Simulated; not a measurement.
# C4H4O2: a spread of methods and bases

How do the results and run time of C4H4O2 respond when the settings are drawn wide?

Computed with an electronic-structure code, Gaussian basis. Level: the settings change from run to run.

## Step 1: The molecule

The structure was relaxed beforehand with PBE0-D4 in a triple-zeta def2 set.

SMILES `C=C1CC(=O)O1`, 10 atoms, charge 0, spin multiplicity 1.

Atoms are counted from 1 here; the program's logs count them from 0.

Bond lengths: C1–C2 1.315 Å, C1–H7 1.081 Å, C1–H8 1.082 Å, C2–C3 1.499 Å, C2–O6 1.400 Å, C3–C4 1.519 Å, C3–H9 1.090 Å, C3–H10 1.090 Å, C4–O5 1.179 Å, C4–O6 1.385 Å. Angles: C2–C1–H7 119.9°, C2–C1–H8 121.0°, H7–C1–H8 119.1°, C1–C2–C3 140.0°, C1–C2–O6 126.9°, C3–C2–O6 93.1°, C2–C3–C4 82.7°, C2–C3–H9 116.6°, C2–C3–H10 116.5°, C4–C3–H9 114.3°, C4–C3–H10 114.3°, H9–C3–H10 110.2°, C3–C4–O5 139.6°, C3–C4–O6 92.8°, O5–C4–O6 127.6°, C2–O6–C4 91.4°.

Geometry (Å):

```xyz
10

C    -0.42336   -1.69889    0.33092
C    -0.25171   -0.42909    0.03729
C     0.81053    0.62771    0.08628
C    -0.29349    1.48974   -0.50245
O    -0.47146    2.59775   -0.86306
O    -1.20214    0.44438   -0.50519
H     0.39365   -2.27012    0.74859
H    -1.37388   -2.18698    0.16200
H     1.14321    0.93874    1.07672
H     1.66865    0.48677   -0.57108
```

## Step 2: RPBE/aug-cc-pVDZ

Options: a grid of angular degree 47.

Contents of in.yaml:

```yaml
crystal:
  periodic: [false, false, false]
  atoms:
    - {symbol: C, position_ang: [-0.423361, -1.698887, 0.330920]}
    - {symbol: C, position_ang: [-0.251707, -0.429088, 0.037286]}
    - {symbol: C, position_ang: [0.810525, 0.627708, 0.086283]}
    - {symbol: C, position_ang: [-0.293490, 1.489738, -0.502449]}
    - {symbol: O, position_ang: [-0.471458, 2.597752, -0.863058]}
    - {symbol: O, position_ang: [-1.202140, 0.444384, -0.505195]}
    - {symbol: H, position_ang: [0.393647, -2.270118, 0.748593]}
    - {symbol: H, position_ang: [-1.373876, -2.186984, 0.161998]}
    - {symbol: H, position_ang: [1.143206, 0.938737, 1.076719]}
    - {symbol: H, position_ang: [1.668654, 0.486770, -0.571085]}
basis:
  gaussian: {orbitals: aug-cc-pVDZ, final_grid: {core_spheres: 20, valence_spheres: 16, degree: 47}}
hamiltonian: {xc: {name: RPBE}}
```

Command:

```bash
$ dft run in.yaml --threads 4 --pin off --events-out ev --progress --plain --max-ram 10444MiB
```

The log of the run:

```text
Functional definition: RPBE
  name "RPBE"
  cite "Hammer, Hansen & Nørskov, Phys. Rev. B 59, 7413 (1999) doi:10.1103/PhysRevB.59.7413"
  cite "Perdew, Burke & Ernzerhof, Phys. Rev. Lett. 77, 3865 (1996) doi:10.1103/PhysRevLett.77.3865"
  parameter kappa = 0.804
  parameter beta = 0.06672455060314922
  exchange = rpbe_x(kappa = kappa, mu = beta*pi^2/3)
  correlation = pbe_c(beta = beta)
1502 factors; their error is unknown
mean field evaluation 1: about -8295.6795 eV, gradient 7.2e1 eV
mean field evaluation 2: about -8283.0330 eV, gradient 1.0e2 eV
mean field evaluation 4: about -8307.4270 eV, gradient 9.7e0 eV
mean field evaluation 8: about -8307.6188 eV, gradient 1.0e-1 eV
mean field evaluation 16: about -8307.5586 eV, gradient 2.8e-4 eV
mean field -8307.55859657 eV, -305.2971473584 hartree, gradient 4.4e-5 eV, S^2 0.000000; 0 other end points of the search recorded, 0 dependent functions left out
reference -8307.55868117 eV, -305.2971504676 hartree; 22, 22 occupied and 152, 152 virtual orbitals, 1502 factors
Total energy: -8307.55868117 eV, -305.2971504676 hartree
```

Wall time 3 s (4 threads of Arm Neoverse V1, shared host).

## Step 3: wB97M-V/cc-pVTZ

Set apart from the defaults: high accuracy, the search for lower states set to full.

in.yaml: that of step 2 with these lines changed.

```diff
@@ -14,3 +14,5 @@
 basis:
-  gaussian: {orbitals: aug-cc-pVDZ, final_grid: {core_spheres: 20, valence_spheres: 16, degree: 47}}
-hamiltonian: {xc: {name: RPBE}}
+  gaussian: {orbitals: cc-pVTZ}
+hamiltonian: {xc: {name: wB97M-V}}
+accuracy: high
+scf: {lower_state_search: full}
```

The command is unchanged.

The log of the run, cut to the lines that bear on the results:

```text
Functional definition: wB97M-V
  name "wB97M-V"
  cite "Mardirossian & Head-Gordon, J. Chem. Phys. 144, 214110 (2016) doi:10.1063/1.4952647"
  cite "Becke, J. Chem. Phys. 107, 8554 (1997) doi:10.1063/1.475007"
  cite "Vydrov & Van Voorhis, J. Chem. Phys. 133, 244103 (2010) doi:10.1063/1.3521275"
  # Of w^i u^j: cxij and so on, Table III.
[...]
  gx(w, u) = 1 - cx + cx01*u + cx10*w
  gss(w, u) = css00 + css04*u^4 + css10*w + css20*w^2 + css43*w^4*u^3
  gos(w, u) = cos00 + cos10*w + (cos20 + cos21*u)*w^2 + (cos60 + cos61*u)*w^6
[...]
      + integral(e_c_pw_mod_opposite_spin*gos(b97_w_opposite, b97_u_opposite)) + vv10(b, c)
4214 factors; integrals over basis functions are off by at most 1.7e-8 eV
437 factors; integrals over basis functions are off by at most 2.3e-9 eV
[...]
mean field -8306.30777023 eV, -305.2511803384 hartree, gradient 7.3e-8 eV, S^2 0.000000; 0 other end points of the search recorded, 0 dependent functions left out
reference -8306.30777464 eV, -305.2511805004 hartree; 22, 22 occupied and 214, 214 virtual orbitals, 4214 factors
Total energy: -8306.30777464 eV, -305.2511805004 hartree
```

Run time: 47 s. Hardware: 4 threads of Arm Neoverse V1, shared host; peak memory 2 GiB.

## Step 4: B2GP-PLYP/ANO-RCC-VTZP

Options: a point charge of 1.00 e beside it.

in.yaml: that of step 3 with these lines changed.

```diff
@@ -14,5 +14,3 @@
 basis:
-  gaussian: {orbitals: cc-pVTZ}
-hamiltonian: {xc: {name: wB97M-V}}
-accuracy: high
-scf: {lower_state_search: full}
+  gaussian: {orbitals: ANO-RCC-VTZP, point_charges: [{charge: 1.00, position_ang: [6.341, -0.968, -0.309]}]}
+hamiltonian: {xc: {name: B2GP-PLYP}}
```

Launched as before.

The log of the run, cut to the lines that bear on the results:

```text
Functional definition: B2GP-PLYP
  name "B2GP-PLYP"
  cite "Karton, Tarnopolsky, Lamère, Schatz & Martin, J. Phys. Chem. A 112, 12868 (2008) doi:10.1021/jp801805p"
  cite "Becke, Phys. Rev. A 38, 3098 (1988) doi:10.1103/PhysRevA.38.3098"
  cite "Lee, Yang & Parr, Phys. Rev. B 37, 785 (1988) doi:10.1103/PhysRevB.37.785"
[...]
1384 factors; integrals over basis functions are off by at most 9.9e-4 eV
[...]
mean field -8293.71439878 eV, -304.7883824737 hartree, gradient 6.2e-6 eV, S^2 0.000000; 0 other end points of the search recorded, 0 dependent functions left out
6 core orbitals not correlated: weight in the atoms' cores, before any rotation towards them, 1.000 or more for the frozen orbitals, at most 0.000 for the correlated occupied ones
reference -8293.71454212 eV, -304.7883877411 hartree; 16, 16 occupied and 214, 214 virtual orbitals, 1384 factors
second order -34.47517786 eV of doubles, -0.00000000 eV of singles
Total energy: -8306.12560615 eV, -305.2444859317 hartree
Relativity: scalar
```

It took 12 s on 4 threads of Arm Neoverse V1, shared host; peak memory 0.72 GiB.

## Step 5: BLYP/def2-SVPD

This run has charge -1, multiplicity 2, D3(BJ) dispersion.

in.yaml: that of step 4 with these lines changed.

```diff
@@ -14,3 +14,5 @@
 basis:
-  gaussian: {orbitals: ANO-RCC-VTZP, point_charges: [{charge: 1.00, position_ang: [6.341, -0.968, -0.309]}]}
-hamiltonian: {xc: {name: B2GP-PLYP}}
+  gaussian: {orbitals: def2-SVPD}
+total_charge: -1
+magnetization: {spin_polarized: true, initial_magnetization: 1}
+hamiltonian: {xc: {name: BLYP}, dispersion: d3bj}
```

Launched as before.

The log of the run, cut to the lines that bear on the results:

```text
Functional definition: BLYP
  name "BLYP"
  cite "Becke, Phys. Rev. A 38, 3098 (1988) doi:10.1103/PhysRevA.38.3098"
  cite "Lee, Yang & Parr, Phys. Rev. B 37, 785 (1988) doi:10.1103/PhysRevB.37.785"
[...]
1302 factors; their error is unknown
[...]
mean field -8296.74477900 eV, -304.8997468927 hartree, gradient 2.4e-6 eV, S^2 0.750773; 10 other end points of the search recorded, 0 dependent functions left out
reference -8296.74515416 eV, -304.8997606797 hartree; 23, 22 occupied and 135, 136 virtual orbitals, 1302 factors
Total energy: -8297.14249949 eV, -304.9143628511 hartree
```

Wall time 16 s (4 threads of Arm Neoverse V1, shared host); peak memory 0.45 GiB.

⟨S²⟩ 0.751.

## Step 6: B3LYP/aug-cc-pVDZ

in.yaml: that of step 5 with these lines changed.

```diff
@@ -14,5 +14,4 @@
 basis:
-  gaussian: {orbitals: def2-SVPD}
-total_charge: -1
-magnetization: {spin_polarized: true, initial_magnetization: 1}
-hamiltonian: {xc: {name: BLYP}, dispersion: d3bj}
+  gaussian: {orbitals: aug-cc-pVDZ}
+hamiltonian: {xc: {name: B3LYP}}
+output: {forces: true}
```

Same command.

The log of the run, cut to the lines that bear on the results:

```text
Functional definition: B3LYP
  name "B3LYP"
  cite "Stephens, Devlin, Chabalowski & Frisch, J. Phys. Chem. 98, 11623 (1994) doi:10.1021/j100096a001"
  cite "Becke, Phys. Rev. A 38, 3098 (1988) doi:10.1103/PhysRevA.38.3098"
  cite "Lee, Yang & Parr, Phys. Rev. B 37, 785 (1988) doi:10.1103/PhysRevB.37.785"
  cite "Vosko, Wilk & Nusair, Can. J. Phys. 58, 1200 (1980) doi:10.1139/p80-159"
[...]
1502 factors; their error is unknown
[...]
mean field -8307.09757156 eV, -305.2802050019 hartree, gradient 2.5e-5 eV, S^2 0.000000; 0 other end points of the search recorded, 0 dependent functions left out
[...]
reference -8307.09792276 eV, -305.2802179083 hartree; 22, 22 occupied and 152, 152 virtual orbitals, 1502 factors
Total energy: -8307.09792276 eV, -305.2802179083 hartree
Atom 0 at    -0.423361    -1.698887     0.330920 Å, force    -0.088883    -0.458594     0.099002 eV/Å
Atom 1 at    -0.251707    -0.429088     0.037286 Å, force     0.220689    -0.024066     0.079138 eV/Å
Atom 2 at     0.810525     0.627708     0.086283 Å, force     0.224550     0.031577     0.059854 eV/Å
Atom 3 at    -0.293490     1.489738    -0.502449 Å, force     0.277270    -0.295902     0.173357 eV/Å
Atom 4 at    -0.471458     2.597752    -0.863058 Å, force    -0.168116     1.074591    -0.349331 eV/Å
Atom 5 at    -1.202140     0.444384    -0.505195 Å, force    -0.694472    -0.090604    -0.198789 eV/Å
Atom 6 at     0.393647    -2.270118     0.748593 Å, force     0.166705    -0.145748     0.092189 eV/Å
Atom 7 at    -1.373876    -2.186984     0.161998 Å, force    -0.194632    -0.131632    -0.026515 eV/Å
Atom 8 at     1.143206     0.938737     1.076719 Å, force     0.077229     0.064012     0.194480 eV/Å
Atom 9 at     1.668654     0.486770    -0.571085 Å, force     0.179661    -0.023636    -0.123385 eV/Å
Dipole moment:     0.463073    -0.509708     0.287597 e Å
```

It took 3.8 s on 4 threads of Arm Neoverse V1, shared host; peak memory 0.45 GiB.

Largest force 1.142 eV/Å, dipole 3.58 D.

## Step 7: PBE0-DH/pcseg-2

Options: finite nuclei.

in.yaml: that of step 6 with these lines changed.

```diff
@@ -14,4 +14,3 @@
 basis:
-  gaussian: {orbitals: aug-cc-pVDZ}
-hamiltonian: {xc: {name: B3LYP}}
-output: {forces: true}
+  gaussian: {orbitals: pcseg-2, nuclear_model: gaussian}
+hamiltonian: {xc: {name: PBE0-DH}}
```

Same command.

The log of the run, cut to the lines that bear on the results:

```text
Functional definition: PBE0-DH
  name "PBE0-DH"
  cite "Brémond & Adamo, J. Chem. Phys. 135, 024106 (2011) doi:10.1063/1.3604569"
  cite "Perdew, Burke & Ernzerhof, Phys. Rev. Lett. 77, 3865 (1996) doi:10.1103/PhysRevLett.77.3865"
[...]
1424 factors; integrals over basis functions are off by at most 9.9e-4 eV
[...]
mean field -8295.16209498 eV, -304.8415843278 hartree, gradient 5.7e-6 eV, S^2 0.000000; 0 other end points of the search recorded, 0 dependent functions left out
6 core orbitals not correlated: weight in the atoms' cores, before any rotation towards them, 1.000 or more for the frozen orbitals, at most 0.000 for the correlated occupied ones
reference -8295.16211652 eV, -304.8415851192 hartree; 16, 16 occupied and 214, 214 virtual orbitals, 1424 factors
second order -35.99173653 eV of doubles, -0.00000000 eV of singles
Total energy: -8299.66108358 eV, -305.0069191094 hartree
```

It took 9 s on 4 threads of Arm Neoverse V1, shared host; peak memory 0.58 GiB.

## Step 8: wPBEh/def2-mTZVPP

Options: charge +1, multiplicity 2, high accuracy.

in.yaml: that of step 7 with these lines changed.

```diff
@@ -14,3 +14,6 @@
 basis:
-  gaussian: {orbitals: pcseg-2, nuclear_model: gaussian}
-hamiltonian: {xc: {name: PBE0-DH}}
+  gaussian: {orbitals: def2-mTZVPP}
+total_charge: 1
+magnetization: {spin_polarized: true, initial_magnetization: 1}
+hamiltonian: {xc: {name: wPBEh}}
+accuracy: high
```

Same command.

The log of the run, cut to the lines that bear on the results:

```text
Functional definition: wPBEh
  name "wPBEh"
  cite "Heyd, Scuseria & Ernzerhof, J. Chem. Phys. 118, 8207 (2003) doi:10.1063/1.1564060"
  cite "Krukau, Vydrov, Izmaylov & Scuseria, J. Chem. Phys. 125, 224106 (2006) doi:10.1063/1.2404663"
  cite "Heyd & Scuseria, J. Chem. Phys. 120, 7274 (2004) doi:10.1063/1.1668634"
  cite "Ernzerhof & Perdew, J. Chem. Phys. 109, 3313 (1998) doi:10.1063/1.476928"
  cite "Perdew, Burke & Ernzerhof, Phys. Rev. Lett. 77, 3865 (1996) doi:10.1103/PhysRevLett.77.3865"
  parent pbe
[...]
3046 factors; integrals over basis functions are off by at most 1.8e-8 eV
112 factors; integrals over basis functions are off by at most 1.4e-9 eV
[...]
mean field -8290.61325125 eV, -304.6744174040 hartree, gradient 4.5e-8 eV, S^2 0.759359; 3 other end points of the search recorded, 0 dependent functions left out
reference -8290.61325452 eV, -304.6744175240 hartree; 22, 21 occupied and 122, 123 virtual orbitals, 3046 factors
Total energy: -8290.61325452 eV, -304.6744175240 hartree
```

Wall time 15 s (4 threads of Arm Neoverse V1, shared host); peak memory 0.87 GiB.

⟨S²⟩ 0.759.

## Step 9: HSE06/aug-cc-pVDZ

Options: density fitting with def2-universal-jkfit, a point charge of 0.50 e beside it.

in.yaml: that of step 8 with these lines changed.

```diff
@@ -14,6 +14,4 @@
 basis:
-  gaussian: {orbitals: def2-mTZVPP}
-total_charge: 1
-magnetization: {spin_polarized: true, initial_magnetization: 1}
-hamiltonian: {xc: {name: wPBEh}}
-accuracy: high
+  gaussian: {orbitals: aug-cc-pVDZ, fitting: {mean_field: def2-universal-jkfit}, point_charges: [{charge: 0.50, position_ang: [6.578, 0.613, 0.719]}]}
+hamiltonian: {xc: {name: HSE06}}
+output: {forces: true}
```

Launched as before.

The log of the run, cut to the lines that bear on the results:

```text
Functional definition: HSE06
  name "HSE06"
  cite "Heyd, Scuseria & Ernzerhof, J. Chem. Phys. 118, 8207 (2003) doi:10.1063/1.1564060"
  cite "Krukau, Vydrov, Izmaylov & Scuseria, J. Chem. Phys. 125, 224106 (2006) doi:10.1063/1.2404663"
  cite "Heyd & Scuseria, J. Chem. Phys. 120, 7274 (2004) doi:10.1063/1.1668634"
  cite "Ernzerhof & Perdew, J. Chem. Phys. 109, 3313 (1998) doi:10.1063/1.476928"
  cite "Perdew, Burke & Ernzerhof, Phys. Rev. Lett. 77, 3865 (1996) doi:10.1103/PhysRevLett.77.3865"
  parent pbe
[...]
  # The whole range is PBE's own exchange, as in plane waves. The composition of these papers is wPBEh.
[...]
526 factors; integrals over basis functions are off by at most 2.2e-1 eV
526 factors; integrals over basis functions are off by at most 2.2e-7 eV
[...]
Atom 0 at    -0.423361    -1.698887     0.330920 Å, force    -0.059551    -0.324557     0.065398 eV/Å
Atom 1 at    -0.251707    -0.429088     0.037286 Å, force     0.090216     0.286420    -0.053271 eV/Å
Atom 2 at     0.810525     0.627708     0.086283 Å, force     0.005959    -0.000401     0.012944 eV/Å
Atom 3 at    -0.293490     1.489738    -0.502449 Å, force     0.055587    -0.438022     0.142076 eV/Å
Atom 4 at    -0.471458     2.597752    -0.863058 Å, force    -0.055587     0.710556    -0.219197 eV/Å
Atom 5 at    -1.202140     0.444384    -0.505195 Å, force    -0.209829    -0.021316    -0.060840 eV/Å
Atom 6 at     0.393647    -2.270118     0.748593 Å, force     0.173003    -0.137898     0.096695 eV/Å
Atom 7 at    -1.373876    -2.186984     0.161998 Å, force    -0.198842    -0.119148    -0.029454 eV/Å
Atom 8 at     1.143206     0.938737     1.076719 Å, force     0.030188     0.070527     0.213612 eV/Å
Atom 9 at     1.668654     0.486770    -0.571085 Å, force     0.146345    -0.033558    -0.167795 eV/Å
Dipole moment:     0.382668    -0.515514     0.275438 e Å
```

Wall time 2.3 s (4 threads of Arm Neoverse V1, shared host); peak memory 0.36 GiB.

Largest force 0.746 eV/Å, dipole 3.36 D.

## Step 10: B2GP-PLYP/aug-cc-pVDZ

in.yaml: that of step 9 with these lines changed.

```diff
@@ -14,4 +14,4 @@
 basis:
-  gaussian: {orbitals: aug-cc-pVDZ, fitting: {mean_field: def2-universal-jkfit}, point_charges: [{charge: 0.50, position_ang: [6.578, 0.613, 0.719]}]}
-hamiltonian: {xc: {name: HSE06}}
+  gaussian: {orbitals: aug-cc-pVDZ}
+hamiltonian: {xc: {name: B2GP-PLYP}}
 output: {forces: true}
```

The command is unchanged.

The log of the run, cut to the lines that bear on the results:

```text
Functional definition: B2GP-PLYP
  name "B2GP-PLYP"
  cite "Karton, Tarnopolsky, Lamère, Schatz & Martin, J. Phys. Chem. A 112, 12868 (2008) doi:10.1021/jp801805p"
  cite "Becke, Phys. Rev. A 38, 3098 (1988) doi:10.1103/PhysRevA.38.3098"
  cite "Lee, Yang & Parr, Phys. Rev. B 37, 785 (1988) doi:10.1103/PhysRevB.37.785"
[...]
1730 factors; integrals over basis functions are off by at most 4.9e-4 eV
[...]
mean field -8286.92138397 eV, -304.5387437839 hartree, gradient 3.9e-6 eV, S^2 0.000000; 0 other end points of the search recorded, 0 dependent functions left out
6 core orbitals not correlated: weight in the atoms' cores, before any rotation towards them, 1.000 or more for the frozen orbitals, at most 0.000 for the correlated occupied ones
reference -8286.92154032 eV, -304.5387495295 hartree; 16, 16 occupied and 152, 152 virtual orbitals, 1730 factors
[...]
Atom 0 at    -0.423361    -1.698887     0.330920 Å, force    -0.131940    -0.718094     0.156521 eV/Å
Atom 1 at    -0.251707    -0.429088     0.037286 Å, force     0.290494     0.242556     0.028277 eV/Å
Atom 2 at     0.810525     0.627708     0.086283 Å, force     0.311178     0.043718     0.084109 eV/Å
Atom 3 at    -0.293490     1.489738    -0.502449 Å, force     0.361411    -0.486329     0.252469 eV/Å
Atom 4 at    -0.471458     2.597752    -0.863058 Å, force    -0.182066     1.206195    -0.389903 eV/Å
Atom 5 at    -1.202140     0.444384    -0.505195 Å, force    -0.779296    -0.136202    -0.213320 eV/Å
Atom 6 at     0.393647    -2.270118     0.748593 Å, force     0.141330    -0.090995     0.069032 eV/Å
Atom 7 at    -1.373876    -2.186984     0.161998 Å, force    -0.154924    -0.086162    -0.026355 eV/Å
Atom 8 at     1.143206     0.938737     1.076719 Å, force     0.031115     0.047507     0.145784 eV/Å
Atom 9 at     1.668654     0.486770    -0.571085 Å, force     0.112698    -0.022194    -0.106613 eV/Å
Dipole moment:     0.467268    -0.502315     0.286906 e Å
```

It took 12 s on 4 threads of Arm Neoverse V1, shared host; peak memory 0.67 GiB.

Largest force 1.281 eV/Å, dipole 3.57 D.

## Step 11: The runs in one table

```tsv
level	charge	multiplicity	geometry	functions	energy (eV)	time
RPBE/aug-cc-pVDZ	0	1	relaxed	174	-8307.559	3 s
wB97M-V/cc-pVTZ	0	1	relaxed	236	-8306.308	47 s
B2GP-PLYP/ANO-RCC-VTZP	0	1	relaxed, point charge	236	-8306.126	12 s
BLYP/def2-SVPD	-1	2	relaxed	158	-8297.142	16 s
B3LYP/aug-cc-pVDZ	0	1	relaxed	174	-8307.098	3.8 s
PBE0-DH/pcseg-2	0	1	relaxed	236	-8299.661	9 s
wPBEh/def2-mTZVPP	1	2	relaxed	144	-8290.613	15 s
HSE06/aug-cc-pVDZ	0	1	relaxed, point charge	174	-8297.437	2.3 s
B2GP-PLYP/aug-cc-pVDZ	0	1	relaxed	174	-8297.434	12 s
```

## Step 12: Results

| quantity | value |
| --- | --- |
| runs | 9 |
| quickest | HSE06/aug-cc-pVDZ, 2.3 s |
| slowest | wB97M-V/cc-pVTZ, 47 s |
| spread of total energies, same state and geometry | 10.1 eV |
| dipole, same state and geometry | 3.57 to 3.58 D |

wB97M-V/cc-pVTZ took 20 times as long as HSE06/aug-cc-pVDZ. The jobs differ in tasks and options as well as level. Total energies at one charge and spin differ by 10 eV between levels, so only differences within one level mean anything. At the PBE0-D4/def2-TZVP geometry and in the same state, runs without warnings or point charges leave forces up to 1.28 eV/Å (B2GP-PLYP/aug-cc-pVDZ).
